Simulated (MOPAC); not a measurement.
**C4H5N (pyrrole) at PM3**

Aim: the adiabatic ionisation energy of C4H5N (pyrrole) at PM3, from 2 runs. 

The results are computed with MOPAC 23.2.5.

1 further run of the same task is left out (set aside as unsound or not needed).

**The experiment to reproduce.**

From CRC Handbook of Chemistry and Physics, for the gas at 298.15 K: heat of formation 25.9 kcal/mol.

The results are compared with them further down.

## Step 1: The structure to begin with

The species is C4H5N (10 atoms), meant as a singlet with charge 0. SMILES: `c1cc[nH]c1`. All atoms were displaced at random from a relaxed shape. The run starts from this shape.

Bond lengths: C1–C2 1.421 Å, C2–C3 1.384 Å, C3–N4 1.387 Å, C1–C5 1.363 Å, N4–C5 1.354 Å, C1–H6 1.067 Å, C2–H7 1.081 Å, C3–H8 1.080 Å, N4–H9 1.017 Å, C5–H10 1.079 Å. Some angles: C1–C2–C3 107.9°, C2–C1–C5 106.9°, C2–C3–N4 106.4°, C3–N4–C5 109.8°, C1–C5–N4 109.1°, C1–C2–H7 127.6°, C3–C2–H7 124.5°, C2–C1–H6 124.6°, C5–C1–H6 128.5°, C2–C3–H8 132.2°.

## Step 2: A structure relaxation at PM3

Input file mol.mop:

```
PM3 GNORM=0.02 EF BONDS GRADIENTS DISP CYCLES=300 SINGLET AUX(PRECISION=6) THREADS=1
PM3 optimise
c1cc[nH]c1
C      0.386267     0.615125    -0.954877
C      0.751995    -0.711244    -0.598499
C      0.086337    -1.037160     0.570631
N     -0.674824     0.071984     0.909729
C     -0.489806     1.051970    -0.006362
H      0.739224     1.129074    -1.821165
H      1.425876    -1.372941    -1.124798
H      0.099798    -1.920991     1.190942
H     -1.269438     0.131279     1.732825
H     -0.984121     2.006275     0.090231
```

The run is started by

```bash
$ mopac mol.mop
```

mol.out:

```text
MOPAC v23.2.5
PM3 CALCULATION RESULTS

 *  PM3        - The PM3 Hamiltonian to be used
 *  SINGLET    - SPIN STATE DEFINED AS A SINGLET
 *  EF         - USE EF ROUTINE FOR MINIMUM SEARCH
 *  THREADS=1  - MULTI-THREADING NOT USED
 *  CYCLES=    - DO A MAXIMUM OF 300 STEPS
 *  GNORM      - EXIT WHEN GRADIENT NORM DROPS BELOW 0.020
 *  AUX        - OUTPUT AUXILIARY INFORMATION
 *  GRADIENTS  - ALL GRADIENTS TO BE PRINTED
 *  DISP       - PRINT DISPERSION AND HYDROGEN BOND ENERGIES
 *  BONDS      - FINAL BOND-ORDER MATRIX TO BE PRINTED
PM3 GNORM=0.02 EF BONDS GRADIENTS DISP CYCLES=300 SINGLET AUX(PRECISION=6) THREADS=1
 PM3 optimise
 c1cc[nH]c1
   ATOM   CHEMICAL          X               Y               Z
  NUMBER   SYMBOL      (ANGSTROMS)     (ANGSTROMS)     (ANGSTROMS)

     1       C          0.38626700  *   0.61512500  *  -0.95487700  *
     2       C          0.75199500  *  -0.71124400  *  -0.59849900  *
     3       C          0.08633700  *  -1.03716000  *   0.57063100  *
     4       N         -0.67482400  *   0.07198400  *   0.90972900  *
     5       C         -0.48980600  *   1.05197000  *  -0.00636200  *
     6       H          0.73922400  *   1.12907400  *  -1.82116500  *
     7       H          1.42587600  *  -1.37294100  *  -1.12479800  *
     8       H          0.09979800  *  -1.92099100  *   1.19094200  *
     9       H         -1.26943800  *   0.13127900  *   1.73282500  *
    10       H         -0.98412100  *   2.00627500  *   0.09023100  *

          CARTESIAN COORDINATES

    NO.       ATOM           X           Y           Z

     1         C          0.3863      0.6151     -0.9549
     2         C          0.7520     -0.7112     -0.5985
     3         C          0.0863     -1.0372      0.5706
     4         N         -0.6748      0.0720      0.9097
     5         C         -0.4898      1.0520     -0.0064
     6         H          0.7392      1.1291     -1.8212
     7         H          1.4259     -1.3729     -1.1248
     8         H          0.0998     -1.9210      1.1909
     9         H         -1.2694      0.1313      1.7328
    10         H         -0.9841      2.0063      0.0902

           Empirical Formula: C4 H5 N  =    10 atoms

      MOLECULAR POINT GROUP   :   Cs

 SINGLET STATE CALCULATION

      RHF CALCULATION, NO. OF DOUBLY OCCUPIED LEVELS = 13

          Geometry optimization using EF

          DIAGONAL MATRIX USED AS START HESSIAN

 CYCLE:     1 TIME:   0.000 TIME LEFT:  2.00D  GRAD.:   114.067 HEAT:  30.22157
 CYCLE:     2 TIME:   0.008 TIME LEFT:  2.00D  GRAD.:    53.451 HEAT:  28.25034
 CYCLE:     3 TIME:   0.000 TIME LEFT:  2.00D  GRAD.:    30.280 HEAT:  27.50678
 CYCLE:     4 TIME:   0.008 TIME LEFT:  2.00D  GRAD.:    19.921 HEAT:  27.32359
 CYCLE:     5 TIME:   0.000 TIME LEFT:  2.00D  GRAD.:    12.240 HEAT:  27.20929
 CYCLE:     6 TIME:   0.000 TIME LEFT:  2.00D  GRAD.:    20.756 HEAT:  27.20092
 CYCLE:     7 TIME:   0.000 TIME LEFT:  2.00D  GRAD.:    19.878 HEAT:  27.15682
 CYCLE:     8 TIME:   0.008 TIME LEFT:  2.00D  GRAD.:     9.777 HEAT:  27.08458
 CYCLE:     9 TIME:   0.000 TIME LEFT:  2.00D  GRAD.:     5.231 HEAT:  27.06462
 CYCLE:    10 TIME:   0.000 TIME LEFT:  2.00D  GRAD.:     5.722 HEAT:  27.06221
 CYCLE:    11 TIME:   0.000 TIME LEFT:  2.00D  GRAD.:     4.990 HEAT:  27.05618
 CYCLE:    12 TIME:   0.008 TIME LEFT:  2.00D  GRAD.:     4.374 HEAT:  27.05461
 CYCLE:    13 TIME:   0.000 TIME LEFT:  2.00D  GRAD.:     0.922 HEAT:  27.05015
 CYCLE:    14 TIME:   0.000 TIME LEFT:  2.00D  GRAD.:     1.881 HEAT:  27.05063
 CYCLE:    15 TIME:   0.000 TIME LEFT:  2.00D  GRAD.:     0.460 HEAT:  27.04957
 CYCLE:    16 TIME:   0.000 TIME LEFT:  2.00D  GRAD.:     0.311 HEAT:  27.04942
 CYCLE:    17 TIME:   0.000 TIME LEFT:  2.00D  GRAD.:     0.302 HEAT:  27.04920
 CYCLE:    18 TIME:   0.008 TIME LEFT:  2.00D  GRAD.:     0.175 HEAT:  27.04909
 CYCLE:    19 TIME:   0.000 TIME LEFT:  2.00D  GRAD.:     0.107 HEAT:  27.04905
 CYCLE:    20 TIME:   0.000 TIME LEFT:  2.00D  GRAD.:     0.078 HEAT:  27.04902
 CYCLE:    21 TIME:   0.000 TIME LEFT:  2.00D  GRAD.:     0.065 HEAT:  27.04901
 CYCLE:    22 TIME:   0.000 TIME LEFT:  2.00D  GRAD.:     0.059 HEAT:  27.04900
 CYCLE:    23 TIME:   0.000 TIME LEFT:  2.00D  GRAD.:     0.054 HEAT:  27.04900
 CYCLE:    24 TIME:   0.008 TIME LEFT:  2.00D  GRAD.:     0.070 HEAT:  27.04898
 CYCLE:    25 TIME:   0.000 TIME LEFT:  2.00D  GRAD.:     0.054 HEAT:  27.04898
 CYCLE:    26 TIME:   0.000 TIME LEFT:  2.00D  GRAD.:     0.038 HEAT:  27.04898
 CYCLE:    27 TIME:   0.000 TIME LEFT:  2.00D  GRAD.:     0.040 HEAT:  27.04897
 CYCLE:    28 TIME:   0.000 TIME LEFT:  2.00D  GRAD.:     0.113 HEAT:  27.04896
 CYCLE:    29 TIME:   0.000 TIME LEFT:  2.00D  GRAD.:     0.042 HEAT:  27.04897
 CYCLE:    30 TIME:   0.008 TIME LEFT:  2.00D  GRAD.:     0.038 HEAT:  27.04897
 CYCLE:    31 TIME:   0.000 TIME LEFT:  2.00D  GRAD.:     0.032 HEAT:  27.04897
 CYCLE:    32 TIME:   0.000 TIME LEFT:  2.00D  GRAD.:     0.034 HEAT:  27.04896
 CYCLE:    33 TIME:   0.000 TIME LEFT:  2.00D  GRAD.:     0.034 HEAT:  27.04896
 CYCLE:    34 TIME:   0.000 TIME LEFT:  2.00D  GRAD.:     0.045 HEAT:  27.04897
 CYCLE:    35 TIME:   0.000 TIME LEFT:  2.00D  GRAD.:     0.032 HEAT:  27.04896
 CYCLE:    36 TIME:   0.008 TIME LEFT:  2.00D  GRAD.:     0.033 HEAT:  27.04896
 CYCLE:    37 TIME:   0.000 TIME LEFT:  2.00D  GRAD.:     0.032 HEAT:  27.04896
 CYCLE:    38 TIME:   0.000 TIME LEFT:  2.00D  GRAD.:     0.034 HEAT:  27.04896
 CYCLE:    39 TIME:   0.000 TIME LEFT:  2.00D  GRAD.:     0.031 HEAT:  27.04896

 HEAT OF FORMATION IS ESSENTIALLY STATIONARY

 -------------------------------------------------------------------------------
 PM3 GNORM=0.02 EF BONDS GRADIENTS DISP CYCLES=300 SINGLET AUX(PRECISION=6) THREADS=1
 PM3 optimise
 c1cc[nH]c1

     GEOMETRY OPTIMISED USING EIGENVECTOR FOLLOWING (EF).
     SCF FIELD WAS ACHIEVED

                              PM3 CALCULATION

          FINAL HEAT OF FORMATION =         27.04896 KCAL/MOL =     113.17284 KJ/MOL

          TOTAL ENERGY            =     -16432.16206 KCAL/MOL = ELECTRONIC ENERGY + CORE-CORE REPULSION
          ENERGY OF ATOMS         =      16459.21101 KCAL/MOL
                              SUM =         27.04896 KCAL/MOL
          DISPERSION ENERGY       =          0.00000 KCAL/MOL
                              SUM =         27.04896 KCAL/MOL = FINAL HEAT OF FORMATION

          TOTAL ENERGY            =       -712.56599 EV
          ELECTRONIC ENERGY       =      -2586.71038 EV
          CORE-CORE REPULSION     =       1874.14439 EV
          COSMO AREA              =        104.63 SQUARE ANGSTROMS
          COSMO VOLUME            =         90.16 CUBIC ANGSTROMS

          GRADIENT NORM           =          0.03128          =       0.00989 PER ATOM
          IONIZATION POTENTIAL    =          8.928689 EV
          HOMO LUMO ENERGIES (EV) =         -8.929  1.114
          NO. OF FILLED LEVELS    =         13
          MOLECULAR WEIGHT        =         67.0902         POINT GROUP:  Cs

          MOLECULAR DIMENSIONS (Angstroms)

            Atom       Atom       Distance
            H    10    H     7     4.35916
            H     8    H     6     4.16984
            H     9    N     4     0.00165

          SCF CALCULATIONS        =         48

          WALL-CLOCK TIME         =      0.070 SECONDS
          COMPUTATION TIME        =      0.069 SECONDS

       FINAL  POINT  AND  DERIVATIVES

   PARAMETER     ATOM    TYPE            VALUE        GRADIENT
      1          1  C    CARTESIAN X     0.389983     -0.008782  KCAL/ANGSTROM
      2          1  C    CARTESIAN Y     0.602686     -0.003411  KCAL/ANGSTROM
      3          1  C    CARTESIAN Z    -0.960047     -0.005892  KCAL/ANGSTROM
      4          2  C    CARTESIAN X     0.755547     -0.012034  KCAL/ANGSTROM
      5          2  C    CARTESIAN Y    -0.720917     -0.005310  KCAL/ANGSTROM
      6          2  C    CARTESIAN Z    -0.594626     -0.008836  KCAL/ANGSTROM
      7          3  C    CARTESIAN X     0.087028      0.002459  KCAL/ANGSTROM
      8          3  C    CARTESIAN Y    -1.044802      0.000369  KCAL/ANGSTROM
      9          3  C    CARTESIAN Z     0.580105      0.000467  KCAL/ANGSTROM
     10          4  N    CARTESIAN X    -0.681122      0.013489  KCAL/ANGSTROM
     11          4  N    CARTESIAN Y     0.067033      0.005602  KCAL/ANGSTROM
     12          4  N    CARTESIAN Z     0.933975      0.009216  KCAL/ANGSTROM
     13          5  C    CARTESIAN X    -0.500880      0.006485  KCAL/ANGSTROM
     14          5  C    CARTESIAN Y     1.083194      0.003309  KCAL/ANGSTROM
     15          5  C    CARTESIAN Z    -0.007508      0.005226  KCAL/ANGSTROM
     16          6  H    CARTESIAN X     0.747042     -0.003864  KCAL/ANGSTROM
     17          6  H    CARTESIAN Y     1.140878     -0.002334  KCAL/ANGSTROM
     18          6  H    CARTESIAN Z    -1.833606     -0.003116  KCAL/ANGSTROM
     19          7  H    CARTESIAN X     1.438757     -0.007624  KCAL/ANGSTROM
     20          7  H    CARTESIAN Y    -1.364191     -0.002929  KCAL/ANGSTROM
     21          7  H    CARTESIAN Z    -1.141981     -0.005232  KCAL/ANGSTROM
     22          8  H    CARTESIAN X     0.117255      0.000339  KCAL/ANGSTROM
     23          8  H    CARTESIAN Y    -1.968091      0.000118  KCAL/ANGSTROM
     24          8  H    CARTESIAN Z     1.156244      0.000284  KCAL/ANGSTROM
     25          9  H    CARTESIAN X    -1.263884      0.006240  KCAL/ANGSTROM
     26          9  H    CARTESIAN Y     0.124948      0.003112  KCAL/ANGSTROM
     27          9  H    CARTESIAN Z     1.726470      0.004936  KCAL/ANGSTROM
     28         10  H    CARTESIAN X    -0.993601      0.003293  KCAL/ANGSTROM
     29         10  H    CARTESIAN Y     2.052532      0.001475  KCAL/ANGSTROM
     30         10  H    CARTESIAN Z     0.046254      0.002945  KCAL/ANGSTROM

   ATOM   CHEMICAL          X               Y               Z
  NUMBER   SYMBOL      (ANGSTROMS)     (ANGSTROMS)     (ANGSTROMS)

     1       C          0.38998316  *   0.60268623  *  -0.96004743  *
     2       C          0.75554695  *  -0.72091671  *  -0.59462603  *
     3       C          0.08702840  *  -1.04480183  *   0.58010462  *
     4       N         -0.68112184  *   0.06703327  *   0.93397522  *
     5       C         -0.50088003  *   1.08319373  *  -0.00750809  *
     6       H          0.74704151  *   1.14087775  *  -1.83360634  *
     7       H          1.43875687  *  -1.36419115  *  -1.14198144  *
     8       H          0.11725520  *  -1.96809106  *   1.15624434  *
     9       H         -1.26388426  *   0.12494834  *   1.72646994  *
    10       H         -0.99360130  *   2.05253171  *   0.04625371  *

                             CARTESIAN COORDINATES

   1    C        0.389983161     0.602686225    -0.960047429
   2    C        0.755546948    -0.720916711    -0.594626027
   3    C        0.087028405    -1.044801829     0.580104615
   4    N       -0.681121840     0.067033271     0.933975220
   5    C       -0.500880034     1.083193735    -0.007508092
   6    H        0.747041507     1.140877747    -1.833606344
   7    H        1.438756872    -1.364191147    -1.141981437
   8    H        0.117255202    -1.968091057     1.156244343
   9    H       -1.263884261     0.124948344     1.726469939
  10    H       -0.993601301     2.052531708     0.046253715

           Empirical Formula: C4 H5 N  =    10 atoms

      MOLECULAR POINT GROUP   :   Cs

                  EIGENVALUES
 -38.68853 -27.44652 -26.96071 -19.68823 -19.38881 -18.98575 -14.65131 -14.40979
 -13.53634 -13.45943 -13.36952  -9.20550  -8.92869   1.11417   1.81618   2.06997
   3.52199   3.58485   4.34256   4.52853   4.78212   4.83320   6.22039   6.25226
   6.39840

              NET ATOMIC CHARGES AND DIPOLE CONTRIBUTIONS

  ATOM NO.   TYPE          CHARGE      No. of ELECS.   s-Pop       p-Pop
    1          C          -0.162745        4.1627     1.18280     2.97994
    2          C          -0.162775        4.1628     1.18280     2.97997
    3          C          -0.310174        4.3102     1.22148     3.08869
    4          N           0.361453        4.6385     1.23176     3.40679
    5          C          -0.310166        4.3102     1.22148     3.08868
    6          H           0.122191        0.8778     0.87781
    7          H           0.122191        0.8778     0.87781
    8          H           0.142027        0.8580     0.85797
    9          H           0.055981        0.9440     0.94402
   10          H           0.142018        0.8580     0.85798
 DIPOLE           X         Y         Z       TOTAL
 POINT-CHG.    -1.116     0.112     1.522     1.891
 HYBRID        -0.172     0.016     0.231     0.288
 SUM           -1.288     0.128     1.753     2.179

          ATOMIC ORBITAL ELECTRON POPULATIONS

     Atom    s        px        py        pz
    1  C   1.18280   1.01726   0.96287   0.99982
    2  C   1.18280   1.03534   0.96934   0.97529
    3  C   1.22148   1.06944   0.98236   1.03689
    4  N   1.23176   1.27627   1.02292   1.10759
    5  C   1.22148   1.09307   0.99128   1.00433
    6  H   0.87781
    7  H   0.87781
    8  H   0.85797
    9  H   0.94402
   10  H   0.85798

          BONDING CONTRIBUTION OF EACH M.O.

  1.7280  1.7589  1.7649  1.9586  1.9612  2.0447  2.1140  2.1179  1.4669  2.0916
  2.1087  1.4937  1.7116 -2.4712 -2.1388 -2.2010 -2.1054 -1.9689 -2.0143 -2.0095
 -1.8777 -1.8858 -1.8909 -1.8886 -1.8687

            (VALENCIES)   BOND ORDERS

     1  C     (3.945)     5  C 1.529     2  C 1.323     6  H 0.963     4  N 0.090     3  C 0.020

     2  C     (3.945)     3  C 1.529     1  C 1.323     7  H 0.963     4  N 0.090     5  C 0.020

     3  C     (3.912)     2  C 1.529     4  N 1.254     8  H 0.954     5  C 0.130     1  C 0.020

     4  N     (3.680)     3  C 1.254     5  C 1.254     9  H 0.965     2  C 0.090     1  C 0.090

     5  C     (3.912)     1  C 1.529     4  N 1.254    10  H 0.954     3  C 0.130     2  C 0.020

     6  H     (0.985)     1  C 0.963

     7  H     (0.985)     2  C 0.963

     8  H     (0.980)     3  C 0.954

     9  H     (0.997)     4  N 0.965

    10  H     (0.980)     5  C 0.954

 *                    *
 * JOB ENDED NORMALLY *
 *                    *

 TOTAL JOB TIME:             0.07 SECONDS

 == MOPAC DONE ==
```

It took 0.1 s on 1 thread of Arm Neoverse V1, shared host.

Step by step:

```tsv
step	energy from the first frame kept (eV)	largest force (eV/Å)
0	0.0000	3.2674
2	-0.1177	0.8870
4	-0.1306	0.3644
6	-0.1329	0.4887
8	-0.1369	0.1554
10	-0.1373	0.1248
12	-0.1375	0.0191
14	-0.1375	0.0087
16	-0.1376	0.0077
18	-0.1376	0.0024
20	-0.1376	0.0013
22	-0.1376	0.0015
24	-0.1376	0.0018
26	-0.1376	0.0012
28	-0.1376	0.0013
30	-0.1376	0.0009
32	-0.1376	0.0008
34	-0.1376	0.0008
36	-0.1376	0.0007
38	-0.1376	0.0007
```

After the run. Bond lengths: C1–C2 1.421 Å, C2–C3 1.390 Å, C3–N4 1.397 Å, C1–C5 1.390 Å, N4–C5 1.397 Å, C1–H6 1.086 Å, C2–H7 1.086 Å, C3–H8 1.089 Å, N4–H9 0.985 Å, C5–H10 1.089 Å. Some angles: C1–C2–C3 108.1°, C2–C1–C5 108.1°, C2–C3–N4 107.0°, C3–N4–C5 109.7°, C1–C5–N4 107.0°, C1–C2–H7 125.7°, C3–C2–H7 126.2°, C2–C1–H6 125.7°, C5–C1–H6 126.2°, C2–C3–H8 129.2°.

## Step 3: The doublet cation: a geometry optimisation at PM3

Input file mol.mop:

```
PM3 GNORM=0.05 CYCLES=300 UHF DOUBLET CHARGE=1 DISP THREADS=1 AUX(PRECISION=6)
C4H5N

C      0.389983 +1     0.602686 +1    -0.960047 +1
C      0.755547 +1    -0.720917 +1    -0.594626 +1
C      0.087028 +1    -1.044802 +1     0.580105 +1
N     -0.681122 +1     0.067033 +1     0.933975 +1
C     -0.500880 +1     1.083194 +1    -0.007508 +1
H      0.747042 +1     1.140878 +1    -1.833606 +1
H      1.438757 +1    -1.364191 +1    -1.141981 +1
H      0.117255 +1    -1.968091 +1     1.156244 +1
H     -1.263884 +1     0.124948 +1     1.726470 +1
H     -0.993601 +1     2.052532 +1     0.046254 +1
```

The run is started by

```bash
$ mopac mol.mop
```

mol.out (excerpt; [...] marks lines left out):

```text
MOPAC v23.2.5
PM3 CALCULATION RESULTS
[...]
 *  GNORM      - EXIT WHEN GRADIENT NORM DROPS BELOW 0.050
[...]
           Empirical Formula: C4 H5 N  =    10 atoms
      MOLECULAR POINT GROUP   :   Cs
[...]
 CYCLE:     1 TIME:   0.008 TIME LEFT:  2.00D  GRAD.:   148.778 HEAT:  226.4436
[...]
 CYCLE:    27 TIME:   0.000 TIME LEFT:  2.00D  GRAD.:     0.049 HEAT:  220.7946
[...]
     SCF FIELD WAS ACHIEVED
[...]
                              SUM =        220.79461 KCAL/MOL = FINAL HEAT OF FORMATION
          TOTAL ENERGY            =       -704.16438 EV
          ELECTRONIC ENERGY       =      -2563.84833 EV
          CORE-CORE REPULSION     =       1859.68394 EV
          COSMO AREA              =        104.69 SQUARE ANGSTROMS
          COSMO VOLUME            =         90.28 CUBIC ANGSTROMS
          GRADIENT NORM           =          0.04891          =       0.01547 PER ATOM
          IONIZATION POTENTIAL    =         15.792971 EV
          ALPHA SOMO LUMO (EV)    =        -15.793 -6.109
          BETA  SOMO LUMO (EV)    =        -16.031 -7.853
          NO. OF ALPHA ELECTRONS  =         13
          NO. OF BETA  ELECTRONS  =         12
          MOLECULAR WEIGHT        =         67.0902         POINT GROUP:  Cs
[...]
              NET ATOMIC CHARGES AND DIPOLE CONTRIBUTIONS
  ATOM NO.   TYPE          CHARGE      No. of ELECS.   s-Pop       p-Pop
    1          C          -0.025743        4.0257     1.21486     2.81088
    2          C          -0.119464        4.1195     1.20164     2.91783
    3          C          -0.060436        4.0604     1.25893     2.80150
    4          N           0.389956        4.6100     1.24891     3.36114
    5          C          -0.034778        4.0348     1.26113     2.77365
    6          H           0.174336        0.8257     0.82566
    7          H           0.180260        0.8197     0.81974
    8          H           0.186984        0.8130     0.81302
    9          H           0.121809        0.8782     0.87819
   10          H           0.187076        0.8129     0.81292
 DIPOLE           X         Y         Z       TOTAL
 POINT-CHG.    -1.346     0.559     1.550     2.128
 HYBRID        -0.234     0.069     0.288     0.378
 SUM           -1.580     0.628     1.839     2.504
[...]
                    (S**2)  =    0.858775
[...]
 * JOB ENDED NORMALLY *
[...]
```

Run time: 0.1 s. Hardware: 1 thread of Arm Neoverse V1, shared host.

The path in brief:

```tsv
step	energy from the first frame kept (eV)	largest force (eV/Å)
0	0.0000	3.8321
2	-0.2150	1.0428
4	-0.2332	0.7456
6	-0.2392	0.2241
8	-0.2399	0.1444
10	-0.2403	0.0601
12	-0.2411	0.1005
14	-0.2424	0.0862
16	-0.2447	0.0510
18	-0.2448	0.0649
20	-0.2449	0.0114
22	-0.2450	0.0048
24	-0.2450	0.0066
26	-0.2450	0.0011
```

After the run. Bond lengths: C1–C2 1.384 Å, C2–C3 1.426 Å, C3–N4 1.431 Å, C1–C5 1.472 Å, N4–C5 1.360 Å, C1–H6 1.093 Å, C2–H7 1.094 Å, C3–H8 1.098 Å, N4–H9 0.992 Å, C5–H10 1.099 Å. Some angles: C1–C2–C3 108.3°, C2–C1–C5 107.6°, C2–C3–N4 107.3°, C3–N4–C5 109.3°, C1–C5–N4 107.5°, C1–C2–H7 127.0°, C3–C2–H7 124.7°, C2–C1–H6 128.3°, C5–C1–H6 124.1°, C2–C3–H8 128.9°.

## Step 4: Outcome

Level: PM3.

```
                                                               quantity           value
                                    run 1, PM3: total energy at the end    -26.18632 Eh
                                              run 1, PM3: dipole moment          2.18 D
                                                run 1, PM3: HOMO energy        -8.93 eV
                                                run 1, PM3: LUMO energy         1.11 eV
                                              run 1, PM3: HOMO–LUMO gap        10.04 eV
                                          run 1, PM3: heat of formation   27.0 kcal/mol
                                doublet cation: total energy at the end    -25.87756 Eh
                             doublet cation: HOMO energy (over α and β)       -15.79 eV
                             doublet cation: LUMO energy (over α and β)        -7.85 eV
                                      doublet cation: heat of formation  220.8 kcal/mol
                                                   doublet cation: ⟨S²⟩           0.859
adiabatic ionisation energy (to the doublet cation, no zero-point term)        8.402 eV
```

The adiabatic ionisation energy (to the doublet cation, no zero-point term) is 8.40 eV (811 kJ/mol). The optimisation (run 1, PM3) took 38 steps and changed the energy by -0.138 eV. The measured heat of formation at 298 K is 25.9 kcal/mol (CRC Handbook of Chemistry and Physics); the method is off by +1.2 kcal/mol. ⟨S²⟩ (doublet cation) is 0.86 where a pure doublet has 0.75: the reference is spin-contaminated. The optimisation (doublet cation) took 26 steps and changed the energy by -0.245 eV.
